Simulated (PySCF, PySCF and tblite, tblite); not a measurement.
# C5H13N: conformers and averaged spectra, part 2 of 2

PySCF and tblite. Atoms count from 0. The steps go on from the part before.

### Step 9. Couplings, conformer 1: B3LYP/pcSseg-1+pcJ-1

Job settings and geometry (Å):

```
{"job": {"xc": "B3LYP", "basis": {"default": "pcSseg-1", "H": "pcJ-1"}, "nuclei": ["H", "F", "P", "Si", "B"], "kind": "j"}, "charge": 0, "multiplicity": 1}
C      0.695778     0.146438     1.533223
C      0.715264     0.370453     0.018219
C      1.813082    -0.450397    -0.647334
N     -0.569249     0.170076    -0.645060
C     -1.145830    -1.142671    -0.518884
C     -1.528014     1.211910    -0.396333
H      0.519089    -0.912725     1.780049
H      1.659581     0.432284     1.981247
H     -0.088419     0.743365     2.023666
H      0.960336     1.433416    -0.156125
H      1.789945    -0.303680    -1.736531
H      2.801951    -0.148614    -0.271399
H      1.703959    -1.526943    -0.442492
H     -1.540122    -1.373557     0.496854
H     -0.410810    -1.919089    -0.777272
H     -1.987636    -1.244861    -1.222941
H     -1.074022     2.197721    -0.583646
H     -1.940165     1.222049     0.638932
H     -2.384524     1.104075    -1.081634
```

What it wrote:

```text
coarse grid: 14552 points
cycle   1  E = -252.9834174120  dE =  2.951e-01  |g| = 4.754e-01  |ddm| = 3.094e+00
cycle   2  E = -252.9550989094  dE =  2.832e-02  |g| = 5.828e-01  |ddm| = 1.084e+00
cycle   3  E = -253.0441585287  dE = -8.906e-02  |g| = 6.924e-02  |ddm| = 6.613e-01
cycle   4  E = -253.0449331980  dE = -7.747e-04  |g| = 3.243e-02  |ddm| = 8.340e-02
cycle   5  E = -253.0451420818  dE = -2.089e-04  |g| = 6.376e-03  |ddm| = 3.102e-02
cycle   6  E = -253.0451496943  dE = -7.613e-06  |g| = 1.818e-03  |ddm| = 7.142e-03
final grid: 136872 points
cycle   7  E = -253.0937545226  dE = -5.923e-05  |g| = 7.641e-03  |ddm| = 2.980e-02
cycle   8  E = -253.0937459120  dE =  8.611e-06  |g| = 9.529e-03  |ddm| = 1.425e-02
cycle   9  E = -253.0937693832  dE = -2.347e-05  |g| = 5.214e-04  |ddm| = 8.506e-03
cycle  10  E = -253.0937694308  dE = -4.759e-08  |g| = 2.772e-04  |ddm| = 7.318e-04
cycle  11  E = -253.0937694465  dE = -1.566e-08  |g| = 5.712e-05  |ddm| = 2.251e-04
cycle  12  E = -253.0937694470  dE = -5.450e-10  |g| = 2.218e-05  |ddm| = 7.237e-05
converged SCF energy = -253.0937694470

Indirect spin-spin couplings (Hz)
  i      j    bonds     total        FC       PSO       DSO        SD
  6 H    7 H    2    -14.581   -14.524     2.174    -2.230         -
  6 H    8 H    2    -13.173   -13.125     2.106    -2.155         -
  6 H    9 H    3     14.354    14.750     2.217    -2.613         -
  6 H   10 H    4     -0.460    -0.229     1.279    -1.511         -
  6 H   11 H    4     -0.362    -0.231     0.430    -0.560         -
  6 H   12 H    4     -0.151    -0.322    -1.184     1.356         -
  6 H   13 H    5      0.313     0.003    -1.756     2.065         -
  6 H   15 H    5     -0.185    -0.026     0.891    -1.049         -
  6 H   16 H    5     -0.241    -0.023     1.098    -1.316         -
  6 H   18 H    5     -0.176     0.034     1.021    -1.231         -
  7 H    8 H    2    -14.588   -14.520     2.221    -2.289         -
  7 H    9 H    3      3.673     3.699     0.026    -0.053         -
  7 H   10 H    4      0.166     0.397     1.295    -1.526         -
  7 H   11 H    4      0.390     0.247    -1.038     1.181         -
  7 H   12 H    4     -0.357    -0.240     0.334    -0.452         -
  7 H   13 H    5     -0.381    -0.242     0.875    -1.014         -
  7 H   14 H    5     -0.218    -0.045     0.830    -1.002         -
  7 H   15 H    5     -0.521    -0.285     1.351    -1.587         -
  7 H   16 H    5     -0.162    -0.035     0.606    -0.733         -
  7 H   17 H    5     -0.243    -0.125     0.682    -0.800         -
  7 H   18 H    5     -0.288    -0.059     1.278    -1.508         -
  8 H    9 H    3      3.469     3.540     0.131    -0.202         -
  8 H   10 H    4      3.598     3.842     1.545    -1.789         -
  8 H   12 H    4     -0.455    -0.217     1.267    -1.505         -
  8 H   14 H    5     -0.164     0.042     0.852    -1.057         -
  8 H   15 H    5     -0.175     0.023     0.914    -1.112         -
  8 H   18 H    5     -0.320    -0.167     0.801    -0.954         -
  9 H   10 H    3      3.204     3.266     0.166    -0.229         -
  9 H   11 H    3      5.062     5.090    -0.047     0.019         -
  9 H   12 H    3     14.428    14.834     2.229    -2.635         -
  9 H   13 H    4     -0.577    -0.283     1.447    -1.741         -
  9 H   14 H    4     -0.317    -0.016     1.488    -1.790         -
  9 H   18 H    4      0.434     0.677     1.180    -1.423         -
 10 H   11 H    2    -13.839   -13.711     2.336    -2.464         -
 10 H   12 H    2    -13.127   -13.042     2.180    -2.265         -
 10 H   13 H    5     -0.236    -0.025     1.095    -1.305         -
 10 H   17 H    5     -0.180     0.025     1.100    -1.306         -
 11 H   12 H    2    -14.771   -14.713     2.173    -2.230         -
 11 H   13 H    5     -0.388    -0.187     1.035    -1.236         -
 11 H   14 H    5     -0.347    -0.226     0.815    -0.936         -
 11 H   15 H    5     -0.345    -0.116     1.275    -1.505         -
 11 H   17 H    5     -0.184    -0.003     0.986    -1.167         -
 12 H   15 H    5     -0.232    -0.101     0.657    -0.788         -
 12 H   16 H    5     -0.204     0.003     1.096    -1.303         -
 12 H   17 H    5     -0.195    -0.003     0.893    -1.084         -
 12 H   18 H    5     -0.199    -0.013     0.991    -1.176         -
 13 H   14 H    2    -11.110   -10.996     1.889    -2.002         -
 13 H   15 H    2    -11.594   -11.481     1.950    -2.064         -
 13 H   16 H    4     -0.891    -0.586     1.466    -1.770         -
 13 H   17 H    4      1.114     0.999    -0.985     1.100         -
 13 H   18 H    4      0.630     0.775     0.458    -0.603         -
 14 H   15 H    2    -15.719   -15.567     1.966    -2.118         -
 14 H   16 H    4      2.748     3.028     1.699    -1.979         -
 14 H   17 H    4     -0.903    -0.604     1.437    -1.736         -
 14 H   18 H    4      0.584     0.864     1.343    -1.623         -
 15 H   16 H    4      0.610     0.897     1.352    -1.639         -
 15 H   17 H    4      0.544     0.703     0.530    -0.688         -
 16 H   17 H    2    -11.091   -10.962     1.968    -2.098         -
 16 H   18 H    2    -15.217   -15.031     2.061    -2.247         -
 17 H   18 H    2    -11.646   -11.528     1.971    -2.089         -
```

Wall time 44 s (1 thread of Arm Neoverse V1, shared host); peak memory 1 GiB.

In short: HOMO -5.62 eV, LUMO 1.01 eV; dipole 0.46 D.

### Step 10. Couplings, conformer 2: B3LYP/pcSseg-1+pcJ-1

Job settings and geometry (Å):

```
{"job": {"xc": "B3LYP", "basis": {"default": "pcSseg-1", "H": "pcJ-1"}, "nuclei": ["H", "F", "P", "Si", "B"], "kind": "j"}, "charge": 0, "multiplicity": 1}
C     -1.491349    -0.875829     0.482089
C     -0.620203     0.084769    -0.321194
C     -1.318142     1.438040    -0.409860
N      0.712655     0.209890     0.261778
C      1.556842     1.155503    -0.426661
C      1.393481    -1.052153     0.417754
H     -1.133457    -1.913617     0.442483
H     -1.524626    -0.560759     1.537325
H     -2.517962    -0.872010     0.087583
H     -0.537145    -0.321539    -1.360471
H     -2.353539     1.304531    -0.755164
H     -1.342561     1.916098     0.582323
H     -0.828877     2.126026    -1.112604
H      1.140571     2.171007    -0.385572
H      1.724997     0.898910    -1.498969
H      2.541918     1.190074     0.062415
H      0.850875    -1.720132     1.100152
H      2.387592    -0.879878     0.856729
H      1.542682    -1.595870    -0.544900
```

What it wrote:

```text
coarse grid: 14552 points
cycle   1  E = -252.9839374759  dE =  3.040e-01  |g| = 4.714e-01  |ddm| = 3.090e+00
cycle   2  E = -252.9531806330  dE =  3.076e-02  |g| = 5.875e-01  |ddm| = 1.093e+00
cycle   3  E = -253.0434844587  dE = -9.030e-02  |g| = 7.403e-02  |ddm| = 6.811e-01
cycle   4  E = -253.0443750681  dE = -8.906e-04  |g| = 3.449e-02  |ddm| = 9.076e-02
cycle   5  E = -253.0446143635  dE = -2.393e-04  |g| = 4.766e-03  |ddm| = 3.212e-02
cycle   6  E = -253.0446181992  dE = -3.836e-06  |g| = 1.949e-03  |ddm| = 5.203e-03
final grid: 136872 points
cycle   7  E = -253.0926897553  dE = -5.249e-05  |g| = 7.549e-03  |ddm| = 2.893e-02
cycle   8  E = -253.0926800636  dE =  9.692e-06  |g| = 9.689e-03  |ddm| = 1.490e-02
cycle   9  E = -253.0927044056  dE = -2.434e-05  |g| = 5.409e-04  |ddm| = 8.779e-03
cycle  10  E = -253.0927044541  dE = -4.853e-08  |g| = 2.847e-04  |ddm| = 6.786e-04
cycle  11  E = -253.0927044701  dE = -1.604e-08  |g| = 5.737e-05  |ddm| = 2.421e-04
cycle  12  E = -253.0927044707  dE = -5.798e-10  |g| = 2.184e-05  |ddm| = 7.179e-05
converged SCF energy = -253.0927044707

Indirect spin-spin couplings (Hz)
  i      j    bonds     total        FC       PSO       DSO        SD
  6 H    7 H    2    -13.082   -13.002     2.167    -2.248         -
  6 H    8 H    2    -14.745   -14.677     2.193    -2.261         -
  6 H    9 H    3      5.177     5.213    -0.052     0.016         -
  6 H   10 H    4      0.471     0.692     1.168    -1.389         -
  6 H   11 H    4     -0.608    -0.359     1.353    -1.602         -
  6 H   12 H    4      3.800     4.051     1.516    -1.767         -
  6 H   13 H    5     -0.215     0.003     1.139    -1.357         -
  7 H    8 H    2    -14.205   -14.098     2.218    -2.325         -
  7 H    9 H    3     13.435    13.817     2.236    -2.619         -
  7 H   10 H    4     -0.417    -0.283     0.370    -0.504         -
  7 H   12 H    4     -0.612    -0.362     1.352    -1.601         -
  7 H   15 H    5     -0.221    -0.068     0.793    -0.945         -
  7 H   17 H    5     -0.153     0.005     0.687    -0.844         -
  8 H    9 H    3      1.783     1.851     0.214    -0.282         -
  8 H   10 H    4      0.349     0.091    -1.532     1.789         -
  8 H   11 H    4     -0.415    -0.283     0.362    -0.494         -
  8 H   12 H    4      0.480     0.701     1.170    -1.392         -
  8 H   14 H    5     -0.252    -0.091     0.872    -1.033         -
  8 H   15 H    5      0.481     0.690     1.210    -1.419         -
  8 H   17 H    5     -0.214     0.027     1.346    -1.587         -
  8 H   18 H    5     -0.272    -0.111     0.830    -0.991         -
  9 H   10 H    3      1.818     1.884     0.207    -0.274         -
  9 H   11 H    3     13.470    13.853     2.237    -2.620         -
  9 H   12 H    3      5.162     5.198    -0.053     0.016         -
  9 H   14 H    4      0.870     0.663    -1.228     1.435         -
  9 H   15 H    4     -0.853    -0.588     1.351    -1.616         -
  9 H   17 H    4     -0.856    -0.591     1.353    -1.618         -
  9 H   18 H    4      0.863     0.654    -1.232     1.440         -
 10 H   11 H    2    -14.180   -14.072     2.221    -2.328         -
 10 H   12 H    2    -14.748   -14.680     2.193    -2.261         -
 10 H   14 H    5     -0.271    -0.110     0.826    -0.987         -
 10 H   15 H    5     -0.211     0.030     1.347    -1.589         -
 10 H   17 H    5      0.478     0.687     1.211    -1.420         -
 10 H   18 H    5     -0.252    -0.091     0.870    -1.031         -
 11 H   12 H    2    -13.088   -13.008     2.166    -2.246         -
 11 H   15 H    5     -0.155     0.003     0.691    -0.850         -
 11 H   17 H    5     -0.223    -0.070     0.794    -0.947         -
 12 H   16 H    5     -0.215     0.003     1.140    -1.358         -
 13 H   14 H    2    -10.715   -10.597     1.952    -2.070         -
 13 H   15 H    2    -15.442   -15.292     1.994    -2.145         -
 13 H   16 H    4      2.538     2.817     1.663    -1.942         -
 13 H   17 H    4      0.884     1.155     1.267    -1.537         -
 13 H   18 H    4     -1.023    -0.718     1.506    -1.811         -
 14 H   15 H    2    -12.246   -12.116     1.984    -2.114         -
 14 H   16 H    4     -1.022    -0.717     1.505    -1.810         -
 14 H   18 H    4      0.538     0.453    -0.837     0.922         -
 15 H   16 H    4      0.888     1.159     1.269    -1.540         -
 16 H   17 H    2    -15.441   -15.290     1.994    -2.145         -
 16 H   18 H    2    -10.724   -10.606     1.950    -2.068         -
 17 H   18 H    2    -12.219   -12.089     1.984    -2.115         -
```

It took 44 s on 1 thread of Arm Neoverse V1, shared host; peak memory 1 GiB.

In short: HOMO -5.82 eV, LUMO 1.14 eV; dipole 0.42 D.

### Step 11. Averages: properties at PBE0/pcSseg-1 in chloroform

Job settings and geometry (Å):

```
{"job": {"study": "conf", "smiles": "CC(C)N(C)C", "search": {"seed": 9195, "n_embed": 90, "ff_keep": 14, "window": 3.0, "nmax": 8, "temps": [180, 230, 298.15, 330, 400], "t_ref": 298.15, "order": 0.001, "geom": true}, "level": {"nmr": {"xc": "PBE0", "basis": "pcSseg-1", "solvent": "chloroform"}, "sp": {"xc": "CAM-B3LYP", "basis": "def2-TZVP", "solvent": "chloroform"}, "j": {"xc": "B3LYP", "basis": {"default": "pcSseg-1", "H": "pcJ-1"}, "nuclei": ["H", "F", "P", "Si", "B"], "top": 4}}, "kind": "conf"}, "charge": 0, "multiplicity": 1}
C      0.695778     0.146438     1.533223
C      0.715264     0.370453     0.018219
C      1.813082    -0.450397    -0.647334
N     -0.569249     0.170076    -0.645060
C     -1.145830    -1.142671    -0.518884
C     -1.528014     1.211910    -0.396333
H      0.519089    -0.912725     1.780049
H      1.659581     0.432284     1.981247
H     -0.088419     0.743365     2.023666
H      0.960336     1.433416    -0.156125
H      1.789945    -0.303680    -1.736531
H      2.801951    -0.148614    -0.271399
H      1.703959    -1.526943    -0.442492
H     -1.540122    -1.373557     0.496854
H     -0.410810    -1.919089    -0.777272
H     -1.987636    -1.244861    -1.222941
H     -1.074022     2.197721    -0.583646
H     -1.940165     1.222049     0.638932
H     -2.384524     1.104075    -1.081634
```

What it wrote:

```text
conformer  sym    E(xTB)   E(DFT)   G(298.15 K)  weight  dipole/D
    1     C1      0.000    0.000    0.000   0.7913    0.671
    2     Cs      1.765    0.239    0.790   0.2087    0.667

mean shielding (ppm) by class
class atoms           180 K      230 K   298.15 K      330 K      400 K
  0 C  0,2          166.624    166.439    166.292    166.246    166.178
  1 C  1             129.43    129.417    129.406    129.403    129.398
  2 N  3            225.709    225.351    225.065    224.977    224.843
  3 C  4,5          144.581    144.464     144.37    144.341    144.298
  4 H  6,7,8         30.304     30.301     30.298     30.298     30.297
  5 H  9             28.869     28.892      28.91     28.916     28.924
  6 H  13,14,15      29.086     29.087     29.087     29.087     29.087
```

Run time: 3.1 min. Hardware: 1 thread of Arm Neoverse V1, shared host. This counts the runs that the step sums up.

The search (ETKDG and KDG, MMFF94s, GFN2-xTB) embedded 90 structures, kept 2 distinct ones after the force field and 2 after xTB; 2 were carried on (window 3.0 kcal/mol at the search's own energies). Energies: CAM-B3LYP/def2-TZVP in chloroform with D3(BJ).

The conformers at 298 K:

| no. | group | mirror pair | ΔE xTB | ΔE DFT | ΔG | weight (%) | μ (D) | C0–C1–N3–C4 (°) | A, B, C (GHz) |
| --- | --- | --- | --- | --- | --- | --- | --- | --- | --- |
| 1 | C1 | yes | 0.00 | 0.00 | 0.00 | 79.1 | 0.67 | -60 | 4.49, 2.71, 2.38 |
| 2 | Cs | no | 1.76 | 0.24 | 0.79 | 20.9 | 0.67 | -177 | 4.50, 3.14, 2.01 |

Energies in kcal/mol. ΔG holds xTB vibrations and rotation, symmetry numbers and mirror pairs.

Weights (%) by temperature:

| no. | 180 K | 230 K | 298 K | 330 K | 400 K |
| --- | --- | --- | --- | --- | --- |
| 1 | 83.7 | 81.2 | 79.1 | 78.5 | 77.6 |
| 2 | 16.3 | 18.8 | 20.9 | 21.5 | 22.4 |

Other ways of weighting, at the same temperature:

| scheme | 1 | 2 | mean μ (D) |
| --- | --- | --- | --- |
| DFT free energy | 79 | 21 | 0.67 |
| DFT energy, symmetry counted | 75 | 25 | 0.67 |
| DFT energy alone | 60 | 40 | 0.67 |
| xTB energy, symmetry counted | 98 | 2 | 0.67 |
| xTB free energy | 98 | 2 | 0.67 |
| lowest conformer only | 100 | 0 | 0.67 |
| equal weights | 50 | 50 | 0.67 |

Shifts against references run at the same level (15N NH3 267.8, 1H TMS 31.25, 13C TMS 185.2 ppm of shielding), by class of atoms, at 298 K:

| atoms | environment | no. 1 | no. 2 | average | measured |
| --- | --- | --- | --- | --- | --- |
| C1 | sp3 CH bonded to N | 55.6 | 56.2 | 55.8 | 55.5 |
| C4, C5 | methyl carbon bonded to N | 39.8 | 44.5 | 40.8 | – |
| C0, C2 | methyl carbon | 17.4 | 24.6 | 18.9 | 18.7 |
| H9 | hydrogen on an sp3 CH bonded to N | 2.52 | 1.63 | 2.34 | – |
| H13, H14, H15 and 3 more | hydrogen on a methyl carbon bonded to N | 2.16 | 2.15 | 2.16 | – |
| H6, H7, H8 and 3 more | hydrogen on a methyl carbon | 0.93 | 1.04 | 0.95 | – |
| N3 | amine nitrogen | 39.8 | 53.9 | 42.7 | – |

Measured: solution, not stated per compound (mostly CDCl3 or CCl4); Pretsch, Buehlmann, Badertscher, Structure Determination of Organic Compounds, 4th ed. (2009).

Couplings (Hz, B3LYP/pcSseg-1+pcJ-1; one pair named for each class, the eight largest averages at most for each number of bonds), from conformers that hold 100 % of the weight:

| pair | bonds | no. 1 | no. 2 | average |
| --- | --- | --- | --- | --- |
| H6–H7 | 2 | -14.0 | -14.0 | -14.0 |
| H13–H14 | 2 | -12.7 | -12.8 | -12.7 |
| H6–H9 | 3 | 7.4 | 6.8 | 7.2 |

Effective distances for nuclear Overhauser effects, ⟨r⁻⁶⟩^(−1/6) as a mean over all pairs of two classes, so longer than the nearest pair where a class holds remote atoms (Å): H6···H9 2.59; H9···H13 2.86; H6···H13 3.21.

### Step 12. Outcome

The summary covers parts 1 to 2.

| quantity | value |
| --- | --- |
| conformers | 2; the first in weight is no. 1 (C1), 79 % at 298 K |
| root-mean-square dipole | 0.67 D |
| averaged 13C shifts (PBE0/pcSseg-1 in chloroform) | 55.8, 40.8, 18.9 ppm |
| averaged 1H shifts (PBE0/pcSseg-1 in chloroform) | 2.34, 2.16, 0.95 ppm |

**Reading.** Conformer 1 leads with 79 % at 298 K, and its share goes from 84 % at 180 K to 78 % at 400 K. Among conformers over 5 %, H9 differs by 0.89 ppm, while the average moves by 0.05 ppm from 180 to 400 K. Against 2 measured 13C shifts the average misses by 0.2 ppm, the leading conformer alone by 0.7 ppm. Vibration is missing from the shifts, so part of that gap is not the functional's.
